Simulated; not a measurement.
With r²SCAN (plane waves, PAW), GeO2 in the rutile structure (P4_2/mnm) relaxes to a = 4.412 Å, c = 2.871 Å. Ge has 6 nearest neighbours from 1.88 Å (octahedral); O has 3 nearest neighbours from 1.88 Å (trigonal planar). Its formation energy from the elements is -1.78 eV/atom, with no fitted shifts.

It is gapped at this level: 2.49 eV (direct). The valence maximum lies at Γ and the conduction minimum at Γ. The screened hybrid HSE06 puts the gap at 3.72 eV. Gap from r²SCAN with spin–orbit coupling: 2.50 eV. The electron mass is 0.23, 0.28, 0.28 mₑ (principal values). The hole mass is 1.1, 1.1, 1.7 mₑ (principal values).

The bulk modulus is 239 GPa. The relaxed-ion elastic constants in GPa are C11 = 327, C12 = 185, C13 = 180, C33 = 586, C44 = 157, C66 = 261. The elastic constants imply a Debye temperature near 766 K. Perturbation theory gives ε∞ = 3.91 (xx = yy), 4.23 (zz). Letting the ions move raises it to ε0 = 14.3 (xx = yy), 10.5 (zz). Born charges are Ge +4.23, O -2.11 e. Without the LO–TO term the highest mode at Γ lies at 855 cm⁻¹. Bader charges are Ge +2.60, O -1.30 e.

Measured, for comparison: gap (eV) 4.68 [direct (forbidden), UV absorption; temperature not stated; as given in Kelsey A. Mengle, Sieun Chae, Emmanouil Kioupakis, Journal of Applied Physics (2019), arXiv:1905.10301] against 2.49 (2.50 with spin–orbit coupling); HSE06 3.72; a (Å) 4.397 [temperature not stated; as given in Shoichiro Saito, Tomoya Ono, Japanese Journal of Applied Physics (2011), arXiv:1008.4998] against 4.412; c (Å) 2.862 [room temperature; as given in Zenji Hiroi, Progress in Solid State Chemistry (2015), arXiv:1503.02262] against 2.871. The calculation is for a static lattice.

The r²SCAN relaxation kept the symmetry of its start; of distortions, only those at the zone centre were tested. The references are the lowest solids computed at this level, not always the standard phases (solids in place of the gases). Spin–orbit coupling is left out wherever it is not named.

Potentials: the earlier of the program's two PAW sets. The files were generated under PBE; for other functionals the program regenerates the frozen cores, and for LDA and PBEsol the local potential too.
